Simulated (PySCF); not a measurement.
# FCI/STO-3G run of SO2 (sulfur dioxide)

What is the vertical ionisation energy of SO2 (sulfur dioxide) at FCI/STO-3G? The job is set up through a Python script.

Program for the calculation: PySCF 2.14.0.

14 further runs of the same task are left out: 7 that didn't finish, 7 set aside as unsound or not needed.

**The experiment to reproduce.**

From NIST CCCBDB, for the gas: vertical ionisation energy 12.5 eV.

The runs below are set against these values where they give the same quantity.

## (1) The system as given

SO2: 3 atoms, total charge 0, spin state singlet. As SMILES, `O=S=O`. Geometry: relaxed at PBE0-D4/def2-TZVP.

Bond lengths: O1–S2 1.431 Å, S2–O3 1.431 Å. Angles: O1–S2–O3 118.9°.

## (2) The energy at FCI/STO-3G

input.py reads:

```python
from pyscf import gto, scf, mcscf
from pyscf import fci

molecule = gto.M(
    atom='''
O     -0.974420     0.645900    -0.459510
S      0.269520     0.357380     0.186790
O      0.704900    -1.003280     0.272720
''',
    verbose=3,
    basis='sto-3g',
    charge=0,
    max_memory=1860,
)

calc0 = scf.RHF(molecule)
calc0.conv_tol = 1e-10
calc0.kernel()
if not calc0.converged:
    calc0 = calc0.newton().run(calc0.mo_coeff, calc0.mo_occ)

cas = mcscf.CASCI(calc0, calc0.mo_coeff.shape[-1] - 7, (molecule.nelec[0] - 7, molecule.nelec[1] - 7))  # full CI above the frozen core
cas.fcisolver = fci.direct_spin0.FCI(molecule)  # even spin states alone
cas.kernel()
print('<S^2> = %.4f' % cas.fcisolver.spin_square(cas.ci, cas.ncas, cas.nelecas)[0])
e_tot = cas.e_tot
print('E(%s) = %.9f' % ('FCI', e_tot))
```

Command:

```
$ OMP_NUM_THREADS=1 python input.py
```

Log:

```text
converged SCF energy = -540.602692506144
CASCI E = -540.812514355877  E(CI) = -74.8480157854794  S^2 = 0.0000000
<S^2> = 0.0000
E(FCI) = -540.812514356
```

It took 0.78 s on 1 thread of AMD EPYC 9R45 (Zen 5), shared host; peak memory 0.13 GiB.

## (3) The doublet cation, same level

calc.py reads:

```python
from pyscf import gto, mcscf

mol = gto.M(
    atom='''
O     -1.841387     1.220574    -0.868348
S      0.509319     0.675350     0.352982
O      1.332068    -1.895924     0.515366
''',
    charge=1,
    verbose=3,
    basis='sto-3g',
    unit='bohr',
    max_memory=1860,
    spin=1,
)

calc0 = mol.ROHF()
calc0.conv_tol = 1e-10
calc0.kernel()
if not calc0.converged:
    calc0 = calc0.newton().run(calc0.mo_coeff, calc0.mo_occ)

cas = mcscf.CASCI(calc0, calc0.mo_coeff.shape[-1] - 7, (mol.nelec[0] - 7, mol.nelec[1] - 7))  # full CI above the frozen core
cas.fix_spin_(ss=0.75)
cas.kernel()
energy = cas.e_tot
print('Final energy', energy)
```

Command:

```
$ OMP_NUM_THREADS=1 python calc.py
```

Log:

```text
converged SCF energy = -540.314638847967
CASCI E = -540.535298202121  E(CI) = -74.5681290305720  S^2 = 0.7500000
Final energy -540.5352982021213
```

It took 1.5 s on 1 thread of AMD EPYC 9R45 (Zen 5), shared host; peak memory 0.14 GiB.

## (4) Summary of results

At FCI/STO-3G, 7 core orbitals frozen:

```
                                                   quantity          value
                                  singlet SO2: total energy  -540.81251 Eh
          singlet SO2: dipole moment (Hartree–Fock density)         1.76 D
           singlet SO2: HOMO energy (Hartree–Fock orbitals)       -7.68 eV
           singlet SO2: LUMO energy (Hartree–Fock orbitals)        4.68 eV
         singlet SO2: HOMO–LUMO gap (Hartree–Fock orbitals)       12.36 eV
   singlet SO2: correlation energy (7 core orbitals frozen)     -209.8 mEh
                               doublet cation: total energy  -540.53530 Eh
doublet cation: correlation energy (7 core orbitals frozen)     -220.7 mEh
         vertical ionisation energy (to the doublet cation)       7.543 eV
```

In words: The vertical ionisation energy comes to 7.54 eV (174 kcal/mol). The measured vertical value is 12.50 eV (NIST CCCBDB): this level is 4.96 eV (40 %) too low. In a minimal basis such a difference can be off by several eV, whatever the method. Mulliken charges (doublet cation) of the mean-field density run from -0.15 on O1 to +1.29 on S2; they depend strongly on the basis.
